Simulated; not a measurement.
According to LDA (plane waves, PAW), Sn in the diamond structure (Fd-3m) relaxes to a = 6.474 Å. Sn has 4 nearest neighbours from 2.80 Å (tetrahedral).

Electronic character: metallic (no gap).

The bulk modulus is 44.6 GPa. The relaxed-ion elastic constants in GPa are C11 = 66.3, C12 = 34.0, C44 = 28.5. The elastic constants imply a Debye temperature near 203 K. The phonon dispersion is stable (no imaginary branch). The highest mode at Γ lies at 185 cm^-1.

Measured, for comparison: gap (eV) 0.00 [temperature not stated; as given in arXiv:1807.05623] against 0.00 (no spin–orbit coupling); a (Å) 6.477 [static lattice; 0 K; as given in Daniel Mejia-Rodriguez, S. B. Trickey, Physical review. B. (2018), arXiv:1807.09216] against 6.474; B₀ (GPa) 42.8 [static lattice; 0 K; as given in Daniel Mejia-Rodriguez, S. B. Trickey, Physical review. B. (2018), arXiv:1807.09216] against 44.6. The calculation is for a static lattice.

This is a known low-temperature phase of the composition, computed here at zero pressure and temperature. The LDA relaxation kept the symmetry of its start. As this level gives no gap, shear constants depend on the k-mesh and smearing (Fermi–Dirac, 0.1 eV here). As this level gives no gap, phonon frequencies hold no LO–TO term and depend on the k-mesh and smearing (Fermi–Dirac, 0.1 eV here). Scalar-relativistic: spin–orbit coupling is off unless named, which matters more the heavier the elements.

Potentials: the earlier of the program's two PAW sets. The files were generated under PBE; for other functionals the program regenerates the frozen cores, and for LDA and PBEsol the local potential too.
